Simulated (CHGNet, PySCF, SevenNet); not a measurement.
**Ladder of methods for the equilibrium lattice constant a of rock-salt MgS**

Reference value: 5.188 Å (measured, corrected for zero-point motion; as tabulated in Goldzak et al. (2022), arXiv:2208.04865).

**Question.** Put these levels in order of the equilibrium lattice constant a that they give for rock-salt MgS, smallest first: CHGNet-r²SCAN (CHGNet), MP2 (PySCF), SevenNet-0 (SevenNet).

**Answer.** MP2 (5.169 ± 0.02 Å), CHGNet-r²SCAN (5.193 Å), SevenNet-0 (5.223 Å)

Errors against the reference: CHGNet-r²SCAN +0.10 %, SevenNet-0 +0.67 %, MP2 -0.37 % (within its bar).

A ± on a computed value is a rough bar: the spread of its extrapolation, a floor set from checks against published values, or a statistical error.

Machine-learned potentials (CHGNet-r²SCAN, SevenNet-0) are trained on DFT data, which may include these solids.

Differences are worked out from the printed values.
